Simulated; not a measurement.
# SiNH3 (singlet): one geometry, many settings at distance Si1–H3 = 1.532 Å

What do other methods and options give for SiNH3 (singlet) at this geometry, and how long do they take?

Computed with an electronic-structure code, Gaussian basis. Level: the settings change from run to run.

27 further runs of the same task are left out: 2 for a known fault of the program, 17 that didn't finish, 8 set aside as unsound or not needed.

### Step 1. What is computed

The geometry derives from a PBE0/def2-TZVP stationary point (not a proven minimum). One bond is set to the value named and the two fragments are kept rigid.

5 atoms, charge 0, spin multiplicity 1.

Atoms are counted from 1 here; the program's logs count them from 0.

Bond lengths: Si1–N2 1.707 Å, Si1–H3 1.532 Å, N2–H4 1.008 Å, N2–H5 1.008 Å. Angles: N2–Si1–H3 94.1°, Si1–N2–H4 126.3°, Si1–N2–H5 121.7°, H4–N2–H5 112.0°.

### Step 2. MP2 on RHF/6-31++G**

in.yaml

```yaml
crystal:
  periodic: [false, false, false]
  atoms:
    - {symbol: Si, position_ang: [0.000000, -0.081122, 0.624572]}
    - {symbol: N, position_ang: [0.000000, 0.049408, -1.077458]}
    - {symbol: H, position_ang: [0.000000, 1.434266, 0.850543]}
    - {symbol: H, position_ang: [0.000000, 0.905200, -1.610089]}
    - {symbol: H, position_ang: [0.000000, -0.765663, -1.670950]}
basis:
  gaussian: {orbitals: "6-31++G**", fitting: {mean_field: def2-universal-jkfit}}
magnetization: {spin_polarized: false}
correlation: {method: mp2, electrons: outside_noble_gas}
output: {forces: true}
```

The run is started by

```sh
$ dft run in.yaml --threads 1 --pin off --events-out ev --progress --plain --max-ram 2393MiB
```

Output:

```text
Functional definition: HF
  name "HF"
  cite "Fock, Z. Phys. 61, 126 (1930) doi:10.1007/BF01340294"
  parent pbe
  exchange = exact_x
  correlation = 0
259 factors; integrals over basis functions are off by at most 3.6e-1 eV
mean field evaluation 1: about -9388.0888 eV, gradient 3.5e1 eV
mean field evaluation 2: about -9389.6893 eV, gradient 2.2e1 eV
mean field evaluation 4: about -9390.6945 eV, gradient 3.2e-1 eV
mean field evaluation 8: about -9390.6955 eV, gradient 1.6e-6 eV
mean field -9390.69552163 eV, -345.1016951780 hartree, gradient 1.6e-6 eV, S^2 0.000000; 0 other end points of the search recorded, 0 dependent functions left out
6 core orbitals not correlated: weight in the atoms' cores, before any rotation towards them, 1.000 or more for the frozen orbitals, at most 0.000 for the correlated occupied ones
reference -9390.69552163 eV, -345.1016951780 hartree; 6, 6 occupied and 48, 48 virtual orbitals, 259 factors
second order -7.10262552 eV of doubles, -0.00000000 eV of singles
the calculation of the forces begins
Total energy: -9397.79814715 eV, -345.3627118514 hartree
Atom 0 at     0.000000    -0.081122     0.624572 Å, force    -0.000000     0.242736     0.644744 eV/Å
Atom 1 at     0.000000     0.049408    -1.077458 Å, force     0.000000     0.012867    -0.463185 eV/Å
Atom 2 at     0.000000     1.434266     0.850543 Å, force    -0.000000    -0.280103    -0.039747 eV/Å
Atom 3 at     0.000000     0.905200    -1.610089 Å, force    -0.000000     0.111256    -0.066463 eV/Å
Atom 4 at     0.000000    -0.765663    -1.670950 Å, force    -0.000000    -0.086755    -0.075349 eV/Å
Dipole moment:    -0.000000     0.064523    -0.408364 e Å
```

Run time: 0.3 s. Hardware: 1 thread of Arm Neoverse V1, shared host.

### Step 3. HF/STO-3G

in.yaml, as its differences from that of step 2:

```diff
@@ -9,5 +9,5 @@
 basis:
-  gaussian: {orbitals: "6-31++G**", fitting: {mean_field: def2-universal-jkfit}}
-magnetization: {spin_polarized: false}
-correlation: {method: mp2, electrons: outside_noble_gas}
-output: {forces: true}
+  gaussian: {orbitals: STO-3G}
+magnetization: {spin_polarized: true, initial_magnetization: 0}
+hamiltonian: {xc: hf}
+output: {orbitals: {seedname: orbitals}}
```

The command is unchanged.

Output:

```text
Functional definition: HF
  name "HF"
  cite "Fock, Z. Phys. 61, 126 (1930) doi:10.1007/BF01340294"
  parent pbe
  exchange = exact_x
  correlation = 0
201 factors; integrals over basis functions are off by at most 2.0e-5 eV
mean field evaluation 1: about -9279.6710 eV, gradient 8.7e0 eV
mean field evaluation 2: about -9279.7135 eV, gradient 8.7e0 eV
mean field evaluation 4: about -9280.2257 eV, gradient 7.1e-1 eV
mean field evaluation 8: about -9280.2315 eV, gradient 1.3e-5 eV
mean field evaluation 16: about -9280.2289 eV, gradient 1.3e-1 eV
mean field -9280.23145882 eV, -341.0422157449 hartree, gradient 1.4e-5 eV, S^2 0.000000; 0 other end points of the search recorded, 0 dependent functions left out
reference -9280.23145882 eV, -341.0422157449 hartree; 12, 12 occupied and 5, 5 virtual orbitals, 201 factors
Total energy: -9280.23145882 eV, -341.0422157449 hartree
```

It took 0.09 s on 1 thread of Arm Neoverse V1, shared host.

From the report: ⟨S²⟩ of the determinant 0.000 (pure singlet: 0.00).

### Step 4. MP2 on RHF/cc-pVDZ

in.yaml, as its differences from that of step 3:

```diff
@@ -9,5 +9,5 @@
 basis:
-  gaussian: {orbitals: STO-3G}
-magnetization: {spin_polarized: true, initial_magnetization: 0}
-hamiltonian: {xc: hf}
-output: {orbitals: {seedname: orbitals}}
+  gaussian: {orbitals: cc-pVDZ}
+magnetization: {spin_polarized: false}
+correlation: {method: mp2, electrons: outside_noble_gas}
+output: {forces: true}
```

Same command.

Output (excerpt; [...] marks lines left out):

```text
Functional definition: HF
  name "HF"
  cite "Fock, Z. Phys. 61, 126 (1930) doi:10.1007/BF01340294"
  parent pbe
[...]
450 factors; integrals over basis functions are off by at most 1.4e-3 eV
[...]
mean field -9390.90969028 eV, -345.1095657304 hartree, gradient 1.4e-6 eV, S^2 0.000000; 0 other end points of the search recorded, 0 dependent functions left out
6 core orbitals not correlated: weight in the atoms' cores, before any rotation towards them, 1.000 or more for the frozen orbitals, at most 0.000 for the correlated occupied ones
reference -9390.90969028 eV, -345.1095657304 hartree; 6, 6 occupied and 35, 35 virtual orbitals, 450 factors
second order -7.10315550 eV of doubles, -0.00000000 eV of singles
[...]
Total energy: -9398.01284578 eV, -345.3706018804 hartree
Atom 0 at     0.000000    -0.081122     0.624572 Å, force     0.000000    -0.037960     0.792462 eV/Å
Atom 1 at     0.000000     0.049408    -1.077458 Å, force    -0.000000     0.024480    -0.260545 eV/Å
Atom 2 at     0.000000     1.434266     0.850543 Å, force    -0.000000    -0.008925     0.020511 eV/Å
Atom 3 at     0.000000     0.905200    -1.610089 Å, force    -0.000000     0.387218    -0.267395 eV/Å
Atom 4 at     0.000000    -0.765663    -1.670950 Å, force     0.000000    -0.364813    -0.285033 eV/Å
Dipole moment:     0.000000     0.061924    -0.482470 e Å
```

Run time: 0.48 s. Hardware: 1 thread of Arm Neoverse V1, shared host.

### Step 5. CASSCF(6,5)/cc-pVDZ

in.yaml, as its differences from that of step 4:

```diff
@@ -10,4 +10,3 @@
   gaussian: {orbitals: cc-pVDZ}
-magnetization: {spin_polarized: false}
-correlation: {method: mp2, electrons: outside_noble_gas}
+correlation: {active_space: {window: {electrons: 6, orbitals: 5}}}
 output: {forces: true}
```

The command is unchanged.

Output (excerpt; [...] marks lines left out):

```text
Functional definition: HF
  name "HF"
  cite "Fock, Z. Phys. 61, 126 (1930) doi:10.1007/BF01340294"
  parent pbe
[...]
450 factors; integrals over basis functions are off by at most 1.4e-3 eV
[...]
mean field -9390.90969028 eV, -345.1095657304 hartree, gradient 1.4e-6 eV, S^2 0.000000; 0 other end points of the search recorded, 0 dependent functions left out
reference -9390.90969028 eV, -345.1095657304 hartree; 12, 12 occupied and 35, 35 virtual orbitals, 450 factors
state -9392.14372947 eV, -345.1549158344 hartree
[...]
Total energy: -9392.14372947 eV, -345.1549158344 hartree
Atom 0 at     0.000000    -0.081122     0.624572 Å, force    -0.000000     0.065523     1.004999 eV/Å
Atom 1 at     0.000000     0.049408    -1.077458 Å, force     0.000000    -0.016919    -1.443504 eV/Å
Atom 2 at     0.000000     1.434266     0.850543 Å, force    -0.000000    -0.038514     0.099721 eV/Å
Atom 3 at     0.000000     0.905200    -1.610089 Å, force    -0.000000    -0.198210     0.179793 eV/Å
Atom 4 at     0.000000    -0.765663    -1.670950 Å, force    -0.000000     0.188119     0.158991 eV/Å
Dipole moment:    -0.000000     0.073131    -0.532421 e Å
```

Wall time 1.8 s (1 thread of Arm Neoverse V1, shared host).

From the report: 100 determinants; active occupations 2.00, 1.98, 1.97, 0.03, 0.02.

### Step 6. CCSD/6-31G

in.yaml, as its differences from that of step 5:

```diff
@@ -9,4 +9,6 @@
 basis:
-  gaussian: {orbitals: cc-pVDZ}
-correlation: {active_space: {window: {electrons: 6, orbitals: 5}}}
+  gaussian: {orbitals: 6-31G}
+magnetization: {spin_polarized: false}
+hamiltonian: {xc: {name: r2SCAN}, pseudopotentials: {relativity: scalar}}
+correlation: {method: ccsd, electrons: valence}
 output: {forces: true}
```

Launched as before.

Output (excerpt; [...] marks lines left out):

```text
Functional definition: r2SCAN
  name "r2SCAN"
  cite "Furness, Kaplan, Ning, Perdew & Sun, J. Phys. Chem. Lett. 11, 8208 (2020) doi:10.1021/acs.jpclett.0c02405"
  cite "Furness, Kaplan, Ning, Perdew & Sun, J. Phys. Chem. Lett. 11, 9248 (2020) doi:10.1021/acs.jpclett.0c03077"
  parent r2scan
[...]
371 factors; integrals over basis functions are off by at most 2.4e-4 eV
[...]
mean field -9428.16851208 eV, -346.4788021767 hartree, gradient 2.1e-6 eV, S^2 0.000000; 0 other end points of the search recorded, 0 dependent functions left out
6 core orbitals not correlated: weight in the atoms' cores, before any rotation towards them, 1.000 or more for the frozen orbitals, at most 0.000 for the correlated occupied ones
reference -9404.33596795 eV, -345.6029723344 hartree; 6, 6 occupied and 16, 16 virtual orbitals, 371 factors
second order -4.61690426 eV of doubles, -0.18719269 eV of singles
cycle   1  -4.85772262 eV  change   -6.2e-2 eV  update   7.9e-2
[...]
cycle  10  -5.13437044 eV  change   -2.0e-6 eV  update   2.3e-6
[...]
Total energy: -9409.47033839 eV, -345.7916569678 hartree
Relativity: scalar
Atom 0 at     0.000000    -0.081122     0.624572 Å, force    -0.000000    -0.709782     1.829049 eV/Å
Atom 1 at     0.000000     0.049408    -1.077458 Å, force     0.000000     0.080714    -1.530902 eV/Å
Atom 2 at     0.000000     1.434266     0.850543 Å, force     0.000000     0.595293     0.110606 eV/Å
Atom 3 at     0.000000     0.905200    -1.610089 Å, force    -0.000000     0.325283    -0.184444 eV/Å
Atom 4 at     0.000000    -0.765663    -1.670950 Å, force     0.000000    -0.291509    -0.224308 eV/Å
Dipole moment:     0.000000     0.105459    -0.478250 e Å
```

Wall time 2.8 s (1 thread of Arm Neoverse V1, shared host).

From the report: correlation -5.1344 eV; T1 0.012; largest double amplitude 0.07. The orbitals are Kohn-Sham ones, so correlation energy and T1 don't compare with those on Hartree-Fock orbitals.

### Step 7. All runs side by side

Where basis and cores are those of an earlier RCCSDT(Q)/cc-pVDZ run (-9399.0859 eV), and the state is the same kind, the miss against it is given.

| level | correlated | functions | energy (eV) | from RCCSDT(Q) (meV) | time |
| --- | --- | --- | --- | --- | --- |
| MP2 on RHF/6-31++G** | outside noble gas | 60 | -9397.7981 |  | 0.3 s |
| HF/STO-3G |  | 17 | -9280.2315 |  | 0.09 s |
| MP2 on RHF/cc-pVDZ | outside noble gas | 47 | -9398.0128 | 1073.0 | 0.48 s |
| CASSCF(6,5)/cc-pVDZ |  | 47 | -9392.1437 | 6942.1 | 1.8 s |
| CCSD/6-31G (on r2SCAN orbitals, relativity set) | valence | 28 | -9409.4703 |  | 2.8 s |

### Step 8. Summary of results

| quantity | value |
| --- | --- |
| runs | 5 |
| quickest | HF/STO-3G, 0.09 s |
| slowest | CCSD/6-31G (on r2SCAN orbitals, relativity set), 2.8 s |

What this shows: Total energies in different bases, with other cores or another treatment of relativity can't be set against each other. CCSD/6-31G (on r2SCAN orbitals, relativity set) took 31 times as long as HF/STO-3G; the jobs differ in more than the method. Hartree-Fock, CASSCF and CASCI lack dynamic correlation by design.
